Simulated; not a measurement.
hcp Ti, treated with HSE06 (PAW).

Numerical settings: plane-wave cutoff 520 eV, 12×12×8 k mesh (along the axes of the cell as run), Fermi–Dirac smearing of 0.083 eV, no spin polarisation, scalar-relativistic PAW data made under PBE.

Computed at the level's own relaxed cell.

```xyz
2
Lattice="2.9252 0.0000 0.0000 -1.4626 2.5333 0.0000 0.0000 0.0000 4.6402" Properties=species:S:1:pos:R:3 pbc="T T T"
Ti     1.4626     0.8444     3.4802
Ti     0.0000     1.6889     1.1601
```

**Question.** Give the elastic tensor (Voigt notation, GPa, ions relaxed, in the Cartesian axes of the cell as printed).

**Answer.** 
```
  221.4    86.4    74.0     0.0     0.0     0.0
   86.4   221.4    74.0     0.0     0.0     0.0
   74.0    74.0   234.2     0.0     0.0     0.0
    0.0     0.0     0.0    68.5     0.0     0.0
    0.0     0.0     0.0     0.0    68.5     0.0
    0.0     0.0     0.0     0.0     0.0    67.5
```

Measured, for comparison: elastic constant C11 176 GPa, elastic constant C12 87 GPa, elastic constant C44 51 GPa, elastic constant C33 191 GPa (4 K, not corrected to a static lattice; as tabulated in Ferrari et al. (2019), arXiv:1905.01197). Computed less measured: elastic constant C11 +26 %, elastic constant C12 -0.7 %, elastic constant C44 +34 %, elastic constant C33 +23 %.

Note: hybrids on metals are sensitive to the k mesh.

The program is an electronic-structure code.
